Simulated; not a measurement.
# 1T (CdI2-type) ZrSe₂

Method: r²SCAN+SOC (plane waves, PAW).

Numerical settings: plane-wave cutoff 560 eV, 12×12×6 k mesh (along the axes of the cell as run), Fermi–Dirac smearing 0.01 eV, PAW data made under PBE.

Cell (measured lattice):

Space group P-3m1 (No. 164); a = 3.770 Å, b = 3.770 Å, c = 6.128 Å, α = 90.00°, β = 90.00°, γ = 120.00°

```tsv
atom	site	symmetry	x	y	z
Zr	1a	-3m.	0.0000	0.0000	0.0000
Se	2d	3m.	0.3333	0.6667	0.2560
```

For 1T (CdI2-type) ZrSe₂, the band gap is 0.41 eV (indirect) and the smallest direct gap on the k points sampled is 1.18 eV.

Measured, for comparison: band gap 1.18 eV (temperature not stated, not corrected to a static lattice, fundamental, indirect, our sources range from 0.90 to 1.20; as tabulated in Rybak et al. (2022), arXiv:2210.12074). Computed (rounded) less measured: band gap not scored (sources differ).

Note: cell and atoms aren't relaxed at this level (largest force component 0.03 eV/Å, pressure 1.9 GPa).

Computing time: around 8 core-minutes (rough).

The program is a first-principles code.
